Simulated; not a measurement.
# AlH₃Cl (doublet): PBE0, B3LYP, BHLYP over a scan of the distance Al1–H4 along a hydrogen transfer, cc-pVDZ, part 2 of 3

Gaussian basis; cc-pVDZ, all electrons in the functionals.

## Step 11: B3LYP, 1.475 Å

Contents of in.yaml:

```yaml
crystal:
  periodic: [false, false, false]
  atoms:
    - {symbol: Al, position_ang: [-1.809442, 0.000000, 0.000000]}
    - {symbol: H, position_ang: [-2.602366, 1.373384, 0.000000]}
    - {symbol: H, position_ang: [-2.602366, -1.373384, 0.000000]}
    - {symbol: H, position_ang: [-0.334442, 0.000000, 0.000000]}
    - {symbol: Cl, position_ang: [1.534558, 0.000000, 0.000000]}
basis:
  gaussian: {orbitals: cc-pVDZ}
magnetization: {spin_polarized: true, initial_magnetization: 1}
hamiltonian: {xc: {name: B3LYP}}
```

Run with:

```bash
dft run in.yaml --threads 1 --pin off --events-out ev --progress --plain --max-ram 2393MiB
```

The log of the run, cut to the lines that bear on the results:

```text
Functional definition: B3LYP
  name "B3LYP"
  cite "Stephens, Devlin, Chabalowski & Frisch, J. Phys. Chem. 98, 11623 (1994) doi:10.1021/j100096a001"
  cite "Becke, Phys. Rev. A 38, 3098 (1988) doi:10.1103/PhysRevA.38.3098"
  cite "Lee, Yang & Parr, Phys. Rev. B 37, 785 (1988) doi:10.1103/PhysRevB.37.785"
  cite "Vosko, Wilk & Nusair, Can. J. Phys. 58, 1200 (1980) doi:10.1139/p80-159"
[...]
504 factors; integrals over basis functions are off by at most 2.1e-3 eV
[...]
mean field -19167.34195626 eV, -704.3868248014 hartree, gradient 8.5e-6 eV, S^2 0.752676; 1 other end points of the search recorded, 0 dependent functions left out
reference -19167.34219553 eV, -704.3868335946 hartree; 17, 16 occupied and 34, 35 virtual orbitals, 504 factors
Total energy: -19167.34219553 eV, -704.3868335946 hartree
```

Wall time 2.1 s (1 thread of Arm Neoverse V1, shared host).

From the report: ⟨S²⟩ of the determinant 0.753 (pure doublet: 0.75).

## Step 12: B3LYP, 1.586 Å

Contents of in.yaml:

```yaml
crystal:
  periodic: [false, false, false]
  atoms:
    - {symbol: Al, position_ang: [-1.811149, 0.000000, 0.000000]}
    - {symbol: H, position_ang: [-2.604073, 1.373384, 0.000000]}
    - {symbol: H, position_ang: [-2.604073, -1.373384, 0.000000]}
    - {symbol: H, position_ang: [-0.225302, 0.000000, 0.000000]}
    - {symbol: Cl, position_ang: [1.532851, 0.000000, 0.000000]}
basis:
  gaussian: {orbitals: cc-pVDZ}
magnetization: {spin_polarized: true, initial_magnetization: 1}
hamiltonian: {xc: {name: B3LYP}}
```

Same command.

The log of the run, cut to the lines that bear on the results:

```text
Functional definition: B3LYP
  name "B3LYP"
  cite "Stephens, Devlin, Chabalowski & Frisch, J. Phys. Chem. 98, 11623 (1994) doi:10.1021/j100096a001"
  cite "Becke, Phys. Rev. A 38, 3098 (1988) doi:10.1103/PhysRevA.38.3098"
  cite "Lee, Yang & Parr, Phys. Rev. B 37, 785 (1988) doi:10.1103/PhysRevB.37.785"
  cite "Vosko, Wilk & Nusair, Can. J. Phys. 58, 1200 (1980) doi:10.1139/p80-159"
[...]
506 factors; integrals over basis functions are off by at most 1.6e-3 eV
[...]
mean field -19167.56042503 eV, -704.3948533808 hartree, gradient 1.3e-5 eV, S^2 0.752958; 0 other end points of the search recorded, 0 dependent functions left out
reference -19167.56066453 eV, -704.3948621822 hartree; 17, 16 occupied and 34, 35 virtual orbitals, 506 factors
Total energy: -19167.56066453 eV, -704.3948621822 hartree
```

Wall time 2 s (1 thread of Arm Neoverse V1, shared host).

From the report: ⟨S²⟩ of the determinant 0.753 (pure doublet: 0.75).

## Step 13: B3LYP, 1.644 Å

Contents of in.yaml:

```yaml
crystal:
  periodic: [false, false, false]
  atoms:
    - {symbol: Al, position_ang: [-1.812044, 0.000000, 0.000000]}
    - {symbol: H, position_ang: [-2.604968, 1.373384, 0.000000]}
    - {symbol: H, position_ang: [-2.604968, -1.373384, 0.000000]}
    - {symbol: H, position_ang: [-0.168044, 0.000000, 0.000000]}
    - {symbol: Cl, position_ang: [1.531956, 0.000000, 0.000000]}
basis:
  gaussian: {orbitals: cc-pVDZ}
magnetization: {spin_polarized: true, initial_magnetization: 1}
hamiltonian: {xc: {name: B3LYP}}
```

The command is unchanged.

The log of the run, cut to the lines that bear on the results:

```text
Functional definition: B3LYP
  name "B3LYP"
  cite "Stephens, Devlin, Chabalowski & Frisch, J. Phys. Chem. 98, 11623 (1994) doi:10.1021/j100096a001"
  cite "Becke, Phys. Rev. A 38, 3098 (1988) doi:10.1103/PhysRevA.38.3098"
  cite "Lee, Yang & Parr, Phys. Rev. B 37, 785 (1988) doi:10.1103/PhysRevB.37.785"
  cite "Vosko, Wilk & Nusair, Can. J. Phys. 58, 1200 (1980) doi:10.1139/p80-159"
[...]
506 factors; integrals over basis functions are off by at most 1.3e-3 eV
[...]
mean field -19167.62488229 eV, -704.3972221413 hartree, gradient 1.4e-5 eV, S^2 0.753123; 0 other end points of the search recorded, 0 dependent functions left out
reference -19167.62512199 eV, -704.3972309501 hartree; 17, 16 occupied and 34, 35 virtual orbitals, 506 factors
Total energy: -19167.62512199 eV, -704.3972309501 hartree
```

Run time: 1.9 s. Hardware: 1 thread of Arm Neoverse V1, shared host.

From the report: ⟨S²⟩ of the determinant 0.753 (pure doublet: 0.75).

From 1.586 Å: -0.064 eV.

## Step 14: B3LYP, 1.702 Å

Contents of in.yaml:

```yaml
crystal:
  periodic: [false, false, false]
  atoms:
    - {symbol: Al, position_ang: [-1.812937, 0.000000, 0.000000]}
    - {symbol: H, position_ang: [-2.605861, 1.373384, 0.000000]}
    - {symbol: H, position_ang: [-2.605861, -1.373384, 0.000000]}
    - {symbol: H, position_ang: [-0.110937, 0.000000, 0.000000]}
    - {symbol: Cl, position_ang: [1.531063, 0.000000, 0.000000]}
basis:
  gaussian: {orbitals: cc-pVDZ}
magnetization: {spin_polarized: true, initial_magnetization: 1}
hamiltonian: {xc: {name: B3LYP}}
```

The command is unchanged.

The log of the run, cut to the lines that bear on the results:

```text
Functional definition: B3LYP
  name "B3LYP"
  cite "Stephens, Devlin, Chabalowski & Frisch, J. Phys. Chem. 98, 11623 (1994) doi:10.1021/j100096a001"
  cite "Becke, Phys. Rev. A 38, 3098 (1988) doi:10.1103/PhysRevA.38.3098"
  cite "Lee, Yang & Parr, Phys. Rev. B 37, 785 (1988) doi:10.1103/PhysRevB.37.785"
  cite "Vosko, Wilk & Nusair, Can. J. Phys. 58, 1200 (1980) doi:10.1139/p80-159"
[...]
506 factors; integrals over basis functions are off by at most 1.1e-3 eV
[...]
mean field -19167.67005085 eV, -704.3988820555 hartree, gradient 1.4e-5 eV, S^2 0.753242; 0 other end points of the search recorded, 0 dependent functions left out
reference -19167.67029077 eV, -704.3988908721 hartree; 17, 16 occupied and 34, 35 virtual orbitals, 506 factors
Total energy: -19167.67029077 eV, -704.3988908721 hartree
```

Wall time 1.8 s (1 thread of Arm Neoverse V1, shared host).

From the report: ⟨S²⟩ of the determinant 0.753 (pure doublet: 0.75).

From 1.586 Å: -0.110 eV.

## Step 15: B3LYP, 1.761 Å

Contents of in.yaml:

```yaml
crystal:
  periodic: [false, false, false]
  atoms:
    - {symbol: Al, position_ang: [-1.813846, 0.000000, 0.000000]}
    - {symbol: H, position_ang: [-2.606770, 1.373384, 0.000000]}
    - {symbol: H, position_ang: [-2.606770, -1.373384, 0.000000]}
    - {symbol: H, position_ang: [-0.052846, 0.000000, 0.000000]}
    - {symbol: Cl, position_ang: [1.530154, 0.000000, 0.000000]}
basis:
  gaussian: {orbitals: cc-pVDZ}
magnetization: {spin_polarized: true, initial_magnetization: 1}
hamiltonian: {xc: {name: B3LYP}}
```

Same command.

The log of the run, cut to the lines that bear on the results:

```text
Functional definition: B3LYP
  name "B3LYP"
  cite "Stephens, Devlin, Chabalowski & Frisch, J. Phys. Chem. 98, 11623 (1994) doi:10.1021/j100096a001"
  cite "Becke, Phys. Rev. A 38, 3098 (1988) doi:10.1103/PhysRevA.38.3098"
  cite "Lee, Yang & Parr, Phys. Rev. B 37, 785 (1988) doi:10.1103/PhysRevB.37.785"
  cite "Vosko, Wilk & Nusair, Can. J. Phys. 58, 1200 (1980) doi:10.1139/p80-159"
[...]
506 factors; integrals over basis functions are off by at most 1.0e-3 eV
[...]
mean field -19167.70529993 eV, -704.4001774353 hartree, gradient 7.0e-5 eV, S^2 0.753253; 0 other end points of the search recorded, 0 dependent functions left out
reference -19167.70554000 eV, -704.4001862576 hartree; 17, 16 occupied and 34, 35 virtual orbitals, 506 factors
Total energy: -19167.70554000 eV, -704.4001862576 hartree
```

Wall time 1.9 s (1 thread of Arm Neoverse V1, shared host).

From the report: ⟨S²⟩ of the determinant 0.753 (pure doublet: 0.75).

From 1.586 Å: -0.145 eV.

## Step 16: B3LYP, 1.819 Å

Contents of in.yaml:

```yaml
crystal:
  periodic: [false, false, false]
  atoms:
    - {symbol: Al, position_ang: [-1.814739, 0.000000, 0.000000]}
    - {symbol: H, position_ang: [-2.607663, 1.373384, 0.000000]}
    - {symbol: H, position_ang: [-2.607663, -1.373384, 0.000000]}
    - {symbol: H, position_ang: [0.004261, 0.000000, 0.000000]}
    - {symbol: Cl, position_ang: [1.529261, 0.000000, 0.000000]}
basis:
  gaussian: {orbitals: cc-pVDZ}
magnetization: {spin_polarized: true, initial_magnetization: 1}
hamiltonian: {xc: {name: B3LYP}}
```

Same command.

The log of the run, cut to the lines that bear on the results:

```text
Functional definition: B3LYP
  name "B3LYP"
  cite "Stephens, Devlin, Chabalowski & Frisch, J. Phys. Chem. 98, 11623 (1994) doi:10.1021/j100096a001"
  cite "Becke, Phys. Rev. A 38, 3098 (1988) doi:10.1103/PhysRevA.38.3098"
  cite "Lee, Yang & Parr, Phys. Rev. B 37, 785 (1988) doi:10.1103/PhysRevB.37.785"
  cite "Vosko, Wilk & Nusair, Can. J. Phys. 58, 1200 (1980) doi:10.1139/p80-159"
[...]
504 factors; integrals over basis functions are off by at most 1.6e-3 eV
[...]
mean field -19167.73445488 eV, -704.4012488597 hartree, gradient 6.1e-5 eV, S^2 0.753120; 0 other end points of the search recorded, 0 dependent functions left out
reference -19167.73469495 eV, -704.4012576821 hartree; 17, 16 occupied and 34, 35 virtual orbitals, 504 factors
Total energy: -19167.73469495 eV, -704.4012576821 hartree
```

Wall time 2.2 s (1 thread of Arm Neoverse V1, shared host).

From the report: ⟨S²⟩ of the determinant 0.753 (pure doublet: 0.75).

From 1.586 Å: -0.174 eV.

## Step 17: B3LYP, 1.877 Å

Contents of in.yaml:

```yaml
crystal:
  periodic: [false, false, false]
  atoms:
    - {symbol: Al, position_ang: [-1.815632, 0.000000, 0.000000]}
    - {symbol: H, position_ang: [-2.608556, 1.373384, 0.000000]}
    - {symbol: H, position_ang: [-2.608556, -1.373384, 0.000000]}
    - {symbol: H, position_ang: [0.061368, 0.000000, 0.000000]}
    - {symbol: Cl, position_ang: [1.528368, 0.000000, 0.000000]}
basis:
  gaussian: {orbitals: cc-pVDZ}
magnetization: {spin_polarized: true, initial_magnetization: 1}
hamiltonian: {xc: {name: B3LYP}}
```

Same command.

The log of the run, cut to the lines that bear on the results:

```text
Functional definition: B3LYP
  name "B3LYP"
  cite "Stephens, Devlin, Chabalowski & Frisch, J. Phys. Chem. 98, 11623 (1994) doi:10.1021/j100096a001"
  cite "Becke, Phys. Rev. A 38, 3098 (1988) doi:10.1103/PhysRevA.38.3098"
  cite "Lee, Yang & Parr, Phys. Rev. B 37, 785 (1988) doi:10.1103/PhysRevB.37.785"
  cite "Vosko, Wilk & Nusair, Can. J. Phys. 58, 1200 (1980) doi:10.1139/p80-159"
[...]
504 factors; integrals over basis functions are off by at most 1.3e-3 eV
[...]
mean field -19167.75809055 eV, -704.4021174547 hartree, gradient 5.5e-5 eV, S^2 0.752862; 0 other end points of the search recorded, 0 dependent functions left out
reference -19167.75833041 eV, -704.4021262693 hartree; 17, 16 occupied and 34, 35 virtual orbitals, 504 factors
Total energy: -19167.75833041 eV, -704.4021262693 hartree
```

Wall time 2.1 s (1 thread of Arm Neoverse V1, shared host).

From the report: ⟨S²⟩ of the determinant 0.753 (pure doublet: 0.75).

From 1.586 Å: -0.198 eV.

## Step 18: B3LYP, 1.936 Å

Contents of in.yaml:

```yaml
crystal:
  periodic: [false, false, false]
  atoms:
    - {symbol: Al, position_ang: [-1.816541, 0.000000, 0.000000]}
    - {symbol: H, position_ang: [-2.609464, 1.373384, 0.000000]}
    - {symbol: H, position_ang: [-2.609464, -1.373384, 0.000000]}
    - {symbol: H, position_ang: [0.119459, 0.000000, 0.000000]}
    - {symbol: Cl, position_ang: [1.527459, 0.000000, 0.000000]}
basis:
  gaussian: {orbitals: cc-pVDZ}
magnetization: {spin_polarized: true, initial_magnetization: 1}
hamiltonian: {xc: {name: B3LYP}}
```

Same command.

The log of the run, cut to the lines that bear on the results:

```text
Functional definition: B3LYP
  name "B3LYP"
  cite "Stephens, Devlin, Chabalowski & Frisch, J. Phys. Chem. 98, 11623 (1994) doi:10.1021/j100096a001"
  cite "Becke, Phys. Rev. A 38, 3098 (1988) doi:10.1103/PhysRevA.38.3098"
  cite "Lee, Yang & Parr, Phys. Rev. B 37, 785 (1988) doi:10.1103/PhysRevB.37.785"
  cite "Vosko, Wilk & Nusair, Can. J. Phys. 58, 1200 (1980) doi:10.1139/p80-159"
[...]
504 factors; integrals over basis functions are off by at most 1.3e-3 eV
[...]
mean field -19167.76982932 eV, -704.4025488466 hartree, gradient 4.8e-5 eV, S^2 0.752540; 0 other end points of the search recorded, 0 dependent functions left out
reference -19167.77006875 eV, -704.4025576454 hartree; 17, 16 occupied and 34, 35 virtual orbitals, 504 factors
Total energy: -19167.77006875 eV, -704.4025576454 hartree
```

Run time: 2.4 s. Hardware: 1 thread of Arm Neoverse V1, shared host.

From the report: ⟨S²⟩ of the determinant 0.753 (pure doublet: 0.75).

From 1.586 Å: -0.209 eV.

## Step 19: B3LYP, 1.994 Å

Contents of in.yaml:

```yaml
crystal:
  periodic: [false, false, false]
  atoms:
    - {symbol: Al, position_ang: [-1.817434, 0.000000, 0.000000]}
    - {symbol: H, position_ang: [-2.610357, 1.373384, 0.000000]}
    - {symbol: H, position_ang: [-2.610357, -1.373384, 0.000000]}
    - {symbol: H, position_ang: [0.176566, 0.000000, 0.000000]}
    - {symbol: Cl, position_ang: [1.526566, 0.000000, 0.000000]}
basis:
  gaussian: {orbitals: cc-pVDZ}
magnetization: {spin_polarized: true, initial_magnetization: 1}
hamiltonian: {xc: {name: B3LYP}}
```

The command is unchanged.

The log of the run, cut to the lines that bear on the results:

```text
Functional definition: B3LYP
  name "B3LYP"
  cite "Stephens, Devlin, Chabalowski & Frisch, J. Phys. Chem. 98, 11623 (1994) doi:10.1021/j100096a001"
  cite "Becke, Phys. Rev. A 38, 3098 (1988) doi:10.1103/PhysRevA.38.3098"
  cite "Lee, Yang & Parr, Phys. Rev. B 37, 785 (1988) doi:10.1103/PhysRevB.37.785"
  cite "Vosko, Wilk & Nusair, Can. J. Phys. 58, 1200 (1980) doi:10.1139/p80-159"
[...]
506 factors; integrals over basis functions are off by at most 1.0e-3 eV
[...]
mean field -19167.75522234 eV, -704.4020120500 hartree, gradient 4.4e-5 eV, S^2 0.752240; 0 other end points of the search recorded, 0 dependent functions left out
reference -19167.75546122 eV, -704.4020208286 hartree; 17, 16 occupied and 34, 35 virtual orbitals, 506 factors
Total energy: -19167.75546122 eV, -704.4020208286 hartree
```

Wall time 1.9 s (1 thread of Arm Neoverse V1, shared host).

From the report: ⟨S²⟩ of the determinant 0.752 (pure doublet: 0.75).

From 1.586 Å: -0.195 eV.

## Step 20: BHLYP, 1.475 Å

Contents of in.yaml:

```yaml
crystal:
  periodic: [false, false, false]
  atoms:
    - {symbol: Al, position_ang: [-1.809442, 0.000000, 0.000000]}
    - {symbol: H, position_ang: [-2.602366, 1.373384, 0.000000]}
    - {symbol: H, position_ang: [-2.602366, -1.373384, 0.000000]}
    - {symbol: H, position_ang: [-0.334442, 0.000000, 0.000000]}
    - {symbol: Cl, position_ang: [1.534558, 0.000000, 0.000000]}
basis:
  gaussian: {orbitals: cc-pVDZ}
magnetization: {spin_polarized: true, initial_magnetization: 1}
hamiltonian: {xc: {name: BHLYP}}
```

The command is unchanged.

The log of the run, cut to the lines that bear on the results:

```text
Functional definition: BHLYP
  name "BHLYP"
  cite "Becke, J. Chem. Phys. 98, 1372 (1993) doi:10.1063/1.464304"
  cite "Becke, Phys. Rev. A 38, 3098 (1988) doi:10.1103/PhysRevA.38.3098"
  cite "Lee, Yang & Parr, Phys. Rev. B 37, 785 (1988) doi:10.1103/PhysRevB.37.785"
[...]
504 factors; integrals over basis functions are off by at most 2.1e-3 eV
[...]
mean field -19166.20618634 eV, -704.3450860270 hartree, gradient 4.3e-5 eV, S^2 0.755562; 3 other end points of the search recorded, 0 dependent functions left out
reference -19166.20634810 eV, -704.3450919714 hartree; 17, 16 occupied and 34, 35 virtual orbitals, 504 factors
Total energy: -19166.20634810 eV, -704.3450919714 hartree
```

It took 2 s on 1 thread of Arm Neoverse V1, shared host.

From the report: ⟨S²⟩ of the determinant 0.756 (pure doublet: 0.75).

## Step 21: BHLYP, 1.586 Å

Contents of in.yaml:

```yaml
crystal:
  periodic: [false, false, false]
  atoms:
    - {symbol: Al, position_ang: [-1.811149, 0.000000, 0.000000]}
    - {symbol: H, position_ang: [-2.604073, 1.373384, 0.000000]}
    - {symbol: H, position_ang: [-2.604073, -1.373384, 0.000000]}
    - {symbol: H, position_ang: [-0.225302, 0.000000, 0.000000]}
    - {symbol: Cl, position_ang: [1.532851, 0.000000, 0.000000]}
basis:
  gaussian: {orbitals: cc-pVDZ}
magnetization: {spin_polarized: true, initial_magnetization: 1}
hamiltonian: {xc: {name: BHLYP}}
```

Launched as before.

The log of the run, cut to the lines that bear on the results:

```text
Functional definition: BHLYP
  name "BHLYP"
  cite "Becke, J. Chem. Phys. 98, 1372 (1993) doi:10.1063/1.464304"
  cite "Becke, Phys. Rev. A 38, 3098 (1988) doi:10.1103/PhysRevA.38.3098"
  cite "Lee, Yang & Parr, Phys. Rev. B 37, 785 (1988) doi:10.1103/PhysRevB.37.785"
[...]
506 factors; integrals over basis functions are off by at most 1.6e-3 eV
[...]
mean field -19166.39041139 eV, -704.3518561726 hartree, gradient 3.7e-5 eV, S^2 0.756764; 0 other end points of the search recorded, 0 dependent functions left out
reference -19166.39057310 eV, -704.3518621154 hartree; 17, 16 occupied and 34, 35 virtual orbitals, 506 factors
Total energy: -19166.39057310 eV, -704.3518621154 hartree
```

It took 1.6 s on 1 thread of Arm Neoverse V1, shared host.

From the report: ⟨S²⟩ of the determinant 0.757 (pure doublet: 0.75).

## Step 22: BHLYP, 1.644 Å

Contents of in.yaml:

```yaml
crystal:
  periodic: [false, false, false]
  atoms:
    - {symbol: Al, position_ang: [-1.812044, 0.000000, 0.000000]}
    - {symbol: H, position_ang: [-2.604968, 1.373384, 0.000000]}
    - {symbol: H, position_ang: [-2.604968, -1.373384, 0.000000]}
    - {symbol: H, position_ang: [-0.168044, 0.000000, 0.000000]}
    - {symbol: Cl, position_ang: [1.531956, 0.000000, 0.000000]}
basis:
  gaussian: {orbitals: cc-pVDZ}
magnetization: {spin_polarized: true, initial_magnetization: 1}
hamiltonian: {xc: {name: BHLYP}}
```

Same command.

The log of the run, cut to the lines that bear on the results:

```text
Functional definition: BHLYP
  name "BHLYP"
  cite "Becke, J. Chem. Phys. 98, 1372 (1993) doi:10.1063/1.464304"
  cite "Becke, Phys. Rev. A 38, 3098 (1988) doi:10.1103/PhysRevA.38.3098"
  cite "Lee, Yang & Parr, Phys. Rev. B 37, 785 (1988) doi:10.1103/PhysRevB.37.785"
[...]
506 factors; integrals over basis functions are off by at most 1.3e-3 eV
[...]
mean field -19166.43898367 eV, -704.3536411709 hartree, gradient 3.7e-5 eV, S^2 0.757465; 0 other end points of the search recorded, 0 dependent functions left out
reference -19166.43914552 eV, -704.3536471189 hartree; 17, 16 occupied and 34, 35 virtual orbitals, 506 factors
Total energy: -19166.43914552 eV, -704.3536471189 hartree
```

It took 1.6 s on 1 thread of Arm Neoverse V1, shared host.

From the report: ⟨S²⟩ of the determinant 0.757 (pure doublet: 0.75).

From 1.586 Å: -0.049 eV.

## Step 23: BHLYP, 1.702 Å

Contents of in.yaml:

```yaml
crystal:
  periodic: [false, false, false]
  atoms:
    - {symbol: Al, position_ang: [-1.812937, 0.000000, 0.000000]}
    - {symbol: H, position_ang: [-2.605861, 1.373384, 0.000000]}
    - {symbol: H, position_ang: [-2.605861, -1.373384, 0.000000]}
    - {symbol: H, position_ang: [-0.110937, 0.000000, 0.000000]}
    - {symbol: Cl, position_ang: [1.531063, 0.000000, 0.000000]}
basis:
  gaussian: {orbitals: cc-pVDZ}
magnetization: {spin_polarized: true, initial_magnetization: 1}
hamiltonian: {xc: {name: BHLYP}}
```

Launched as before.

The log of the run, cut to the lines that bear on the results:

```text
Functional definition: BHLYP
  name "BHLYP"
  cite "Becke, J. Chem. Phys. 98, 1372 (1993) doi:10.1063/1.464304"
  cite "Becke, Phys. Rev. A 38, 3098 (1988) doi:10.1103/PhysRevA.38.3098"
  cite "Lee, Yang & Parr, Phys. Rev. B 37, 785 (1988) doi:10.1103/PhysRevB.37.785"
[...]
506 factors; integrals over basis functions are off by at most 1.1e-3 eV
[...]
mean field -19166.47131936 eV, -704.3548294856 hartree, gradient 3.9e-5 eV, S^2 0.758028; 0 other end points of the search recorded, 0 dependent functions left out
reference -19166.47148148 eV, -704.3548354434 hartree; 17, 16 occupied and 34, 35 virtual orbitals, 506 factors
Total energy: -19166.47148148 eV, -704.3548354434 hartree
```

Run time: 1.6 s. Hardware: 1 thread of Arm Neoverse V1, shared host.

From the report: ⟨S²⟩ of the determinant 0.758 (pure doublet: 0.75).

From 1.586 Å: -0.081 eV.

## Step 24: BHLYP, 1.761 Å

Contents of in.yaml:

```yaml
crystal:
  periodic: [false, false, false]
  atoms:
    - {symbol: Al, position_ang: [-1.813846, 0.000000, 0.000000]}
    - {symbol: H, position_ang: [-2.606770, 1.373384, 0.000000]}
    - {symbol: H, position_ang: [-2.606770, -1.373384, 0.000000]}
    - {symbol: H, position_ang: [-0.052846, 0.000000, 0.000000]}
    - {symbol: Cl, position_ang: [1.530154, 0.000000, 0.000000]}
basis:
  gaussian: {orbitals: cc-pVDZ}
magnetization: {spin_polarized: true, initial_magnetization: 1}
hamiltonian: {xc: {name: BHLYP}}
```

The command is unchanged.

The log of the run, cut to the lines that bear on the results:

```text
Functional definition: BHLYP
  name "BHLYP"
  cite "Becke, J. Chem. Phys. 98, 1372 (1993) doi:10.1063/1.464304"
  cite "Becke, Phys. Rev. A 38, 3098 (1988) doi:10.1103/PhysRevA.38.3098"
  cite "Lee, Yang & Parr, Phys. Rev. B 37, 785 (1988) doi:10.1103/PhysRevB.37.785"
[...]
506 factors; integrals over basis functions are off by at most 1.0e-3 eV
[...]
mean field -19166.49817853 eV, -704.3558165420 hartree, gradient 3.6e-5 eV, S^2 0.758240; 0 other end points of the search recorded, 0 dependent functions left out
reference -19166.49834099 eV, -704.3558225123 hartree; 17, 16 occupied and 34, 35 virtual orbitals, 506 factors
Total energy: -19166.49834099 eV, -704.3558225123 hartree
```

Run time: 1.7 s. Hardware: 1 thread of Arm Neoverse V1, shared host.

From the report: ⟨S²⟩ of the determinant 0.758 (pure doublet: 0.75).

From 1.586 Å: -0.108 eV.

(Part 2 of 3 ends here.)
